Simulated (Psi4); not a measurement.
# HBS (SMILES B=S): HSE06/def2-TZVPPD

What is the vertical singlet–triplet gap of HBS at HSE06/def2-TZVPPD? 

The results are computed with Psi4 1.11.

**Measured values to compare with.**

NIST CCCBDB quotes, for the gas: dipole moment 1.3 D.

How close the calculation comes is told below.

### Step 1. The structure to begin with

HBS has 3 atoms, charge 0, and is taken as a singlet. As SMILES, `B=S`. The shape is that of a PBE0-D4/def2-TZVP optimisation.

Bond lengths: B1–S2 1.598 Å, B1–H3 1.175 Å. Angles: S2–B1–H3 180.0°.

### Step 2. Energy and forces at HSE06/def2-TZVPPD

Input file bhs.json:

```json
{
 "schema_name": "qcschema_input",
 "schema_version": 1,
 "molecule": {
  "schema_name": "qcschema_molecule",
  "schema_version": 2,
  "symbols": ["B", "S", "H"],
  "geometry": [-0.07305681, -0.02751441, 0.2546406, 0.75432198, 0.27899917, -2.63293651, -0.68126517, -0.25148475, 2.37827702],
  "molecular_charge": 0,
  "molecular_multiplicity": 1,
  "fix_symmetry": "c1",
  "fix_com": true,
  "fix_orientation": true
 },
 "driver": "gradient",
 "model": {
  "method": "hse06",
  "basis": "def2-TZVPPD"
 },
 "keywords": {
  "puream": true,
  "e_convergence": 1e-09,
  "d_convergence": 1e-08,
  "scf_type": "pk",
  "dft_radial_points": 99,
  "dft_spherical_points": 590,
  "scf_properties": ["WIBERG_LOWDIN_INDICES", "MULLIKEN_CHARGES", "DIPOLE"]
 }
}
```

Started as:

```sh
psi4 --qcschema bhs.json -n 1 --memory 2200MB
```

stdout, cut to the lines that bear on the results:

```text
[...]
  Running in c1 symmetry.
[...]
  Nuclear repulsion =   31.801084817391231
[...]
  Multiplicity = 1
[...]
  Nalpha       = 11
  Nbeta        = 11
[...]
    Number of basis functions: 105
[...]
   @RKS iter   1:  -423.40138060549117   -3.17907e-01   4.77180e-03 ADIIS/DIIS
[...]
   @RKS iter  10:  -423.51179877913023   -1.81899e-12   1.90650e-09 DIIS
[...]
    Orbital Energies [Eh]
    ---------------------
    Doubly Occupied:
       1A    -89.012042     2A     -7.986350     3A     -6.829689
       4A     -5.917770     5A     -5.917569     6A     -5.917569
       7A     -0.735644     8A     -0.482742     9A     -0.380954
      10A     -0.298815    11A     -0.298815
[...]
  @RKS Final Energy:  -423.51179877913023
   => Energetics <=
    Nuclear Repulsion Energy =             31.8010848173912315
    One-Electron Energy =                -646.6693458933425518
    Two-Electron Energy =                 214.3115529947297944
    DFT Exchange-Correlation Energy =     -22.9550906979086946
    Empirical Dispersion Energy =           0.0000000000000000
    VV10 Nonlocal Energy =                  0.0000000000000000
    Total Energy =                       -423.5117987791301744
[...]
 Multipole Moments:
 ------------------------------------------------------------------------------------
     Multipole            Electronic (a.u.)      Nuclear  (a.u.)        Total (a.u.)
 ------------------------------------------------------------------------------------
 L = 1.  Multiply by 2.5417464519 to convert [e a0] to [Debye]
 Dipole X            :        -11.1768636           11.0226025           -0.1542611
 Dipole Y            :         -4.1320510            4.0749299           -0.0571211
 Dipole Z            :         39.0138995          -38.4755041            0.5383954
 Magnitude           :                                                    0.5629644
[...]
  Mulliken Charges: (a.u.)
   Center  Symbol    Alpha    Beta     Spin     Total
       1     B     2.40083  2.40083  0.00000  0.19833
       2     S     8.14164  8.14164  0.00000 -0.28327
       3     H     0.45753  0.45753  0.00000  0.08494
   Total alpha = 11.00000, Total beta = 11.00000, Total charge =  0.00000
  Wiberg Bond Indices using Orthogonal Lowdin Orbitals:
[...]
  -Total Gradient:
     Atom            X                  Y                   Z
    ------   -----------------  -----------------  -----------------
       1        0.000191532754     0.000033848857    -0.000695165782
       2       -0.000040738729     0.000000483776     0.000153391426
       3       -0.000148346612    -0.000033431539     0.000533228803
[...]
```

The result, in JSON:

```text
{
 "driver": "gradient",
 "model": {
  "method": "hse06",
  "basis": "def2-TZVPPD"
 },
 "success": true,
 "return_result": [0.00019153275423287874, 3.3848857496099685e-05, -0.000695165781728152, -4.0738729159828235e-05, 4.837756838182994e-07, 0.00015339142561410224, -0.0001483466122860419, -3.343153914865324e-05, 0.0005332288032421917],
 "properties": {
  "calcinfo_nbasis": 105,
  "calcinfo_nmo": 105,
  "calcinfo_nalpha": 11,
  "calcinfo_nbeta": 11,
  "calcinfo_natom": 3,
  "nuclear_repulsion_energy": 31.80108481739123,
  "return_energy": -423.51179877913023,
  "return_gradient": [0.00019153275423287874, 3.3848857496099685e-05, -0.000695165781728152, -4.0738729159828235e-05, 4.837756838182994e-07, 0.00015339142561410224, -0.0001483466122860419, -3.343153914865324e-05, 0.0005332288032421917],
  "scf_one_electron_energy": -646.6693458933426,
  "scf_two_electron_energy": 214.3115529947298,
  "scf_xc_energy": -22.955090697908695,
  "scf_dipole_moment": [-0.15426111591280467, -0.05712112321369833, 0.5383953977692357],
  "scf_total_energy": -423.51179877913023,
  "scf_total_gradient": [0.00019153275423287874, 3.3848857496099685e-05, -0.000695165781728152, -4.0738729159828235e-05, 4.837756838182994e-07, 0.00015339142561410224, -0.0001483466122860419, -3.343153914865324e-05, 0.0005332288032421917],
  "scf_iterations": 10
 }
}
```

It took 72 s on 1 thread of Intel Xeon at 2.50GHz (Skylake/Cascade Lake), shared host; peak memory 1 GiB.

### Step 3. The triplet

Input file bhs.py:

```python
import psi4

psi4.set_memory(2200000000)
psi4.set_num_threads(1)
psi4.set_output_file('output.dat', False)

molecule = psi4.geometry("""
0 3
B     -0.07305681    -0.02751441     0.25464060
S      0.75432198     0.27899917    -2.63293651
H     -0.68126517    -0.25148475     2.37827702
units bohr
symmetry c1
no_reorient
no_com
""")

options = {'basis': 'def2-TZVPPD', 'reference': 'uks', 'puream': True, 'e_convergence': 1e-09, 'd_convergence': 1e-08, 'scf_type': 'pk', 'dft_radial_points': 99, 'dft_spherical_points': 590, 'maxiter': 100}
psi4.set_options(options)

e_tot, wfn = psi4.gradient("HSE06", return_wfn=True)
psi4.oeprop(wfn, "QUADRUPOLE", "WIBERG_LOWDIN_INDICES", "MULLIKEN_CHARGES", title="HSE06")
print('gradient / Eh bohr^-1')
print(e_tot.np.round(6))
print(f'energy = {wfn.energy():.10f} Eh')
```

Started as:

```sh
python bhs.py
```

output.dat, cut to the lines that bear on the results:

```text
[...]
  Running in c1 symmetry.
[...]
  Nuclear repulsion =   31.801084817391231
[...]
  Multiplicity = 3
[...]
  Nalpha       = 12
  Nbeta        = 10
[...]
    Number of basis functions: 105
[...]
   @UKS iter   1:  -423.20943963822202   -1.25966e-01   4.65691e-03 ADIIS/DIIS
[...]
   @UKS iter  14:  -423.34958683876863   -2.84217e-12   7.25080e-09 DIIS
[...]
   @S^2 Observed:                2.011007773E+00
[...]
  @UKS Final Energy:  -423.34958683876863
   => Energetics <=
    Nuclear Repulsion Energy =             31.8010848173912315
    One-Electron Energy =                -645.8638645963378622
    Two-Electron Energy =                 213.6883396532827817
    DFT Exchange-Correlation Energy =     -22.9751467131047846
    Empirical Dispersion Energy =           0.0000000000000000
    VV10 Nonlocal Energy =                  0.0000000000000000
    Total Energy =                       -423.3495868387685732
[...]
  -Total Gradient:
     Atom            X                  Y                   Z
    ------   -----------------  -----------------  -----------------
       1        0.033203941225     0.012358393145    -0.115913876091
       2       -0.032446390766    -0.012045328089     0.113251547858
       3       -0.000758109952    -0.000313301827     0.002664272927
[...]
 Multipole Moments:
 ------------------------------------------------------------------------------------
     Multipole            Electronic (a.u.)      Nuclear  (a.u.)        Total (a.u.)
 ------------------------------------------------------------------------------------
 L = 1.  Multiply by 2.5417464519 to convert [e a0] to [Debye]
 Dipole X            :        -10.9807878           11.0226025            0.0418147
 Dipole Y            :         -4.0590952            4.0749299            0.0158347
 Dipole Z            :         38.3294964          -38.4755041           -0.1460077
 Magnitude           :                                                    0.1527005
 L = 2.  Multiply by 1.3450342976 to convert [e a0^2] to [Debye ang]
 Quadrupole XX       :        -24.1057375            9.5948351          -14.5109024
 Quadrupole XY       :         -3.5369214            3.5486617            0.0117403
[...]
```

The script printed:

```text
gradient / Eh bohr^-1
[[ 0.033204  0.012358 -0.115914]
 [-0.032446 -0.012045  0.113252]
 [-0.000758 -0.000313  0.002664]]
energy = -423.3495868388 Eh
```

Wall time 1.8 min (1 thread of Intel Xeon at 2.50GHz (Skylake/Cascade Lake), shared host); peak memory 1 GiB.

### Step 4. Results

At HSE06/def2-TZVPPD:

| quantity | value |
| --- | --- |
| singlet: total energy | -423.51180 Eh |
| singlet: dipole moment | 1.43 D |
| singlet: HOMO energy | -8.13 eV |
| singlet: LUMO energy | -1.62 eV |
| singlet: HOMO–LUMO gap | 6.51 eV |
| singlet: largest force on an atom | 0.037 eV/Å |
| triplet: total energy | -423.34959 Eh |
| triplet: dipole moment | 0.39 D |
| triplet: HOMO energy (highest over α and β) | -3.82 eV |
| triplet: ⟨S²⟩ | 2.011 |
| triplet: largest force on an atom | 6.233 eV/Å |
| vertical energy of the triplet above the singlet | 4.414 eV |

In words: At this shape the triplet lies 4.41 eV (102 kcal/mol) above the singlet. At HSE06/def2-TZVPPD: The measured dipole moment is 1.30 D (NIST CCCBDB); the computed value is 0.13 D (10 %) too high. Mulliken charges (triplet) run from -0.13 on S2 to +0.14 on H3; in a basis this large or diffuse they mean little.
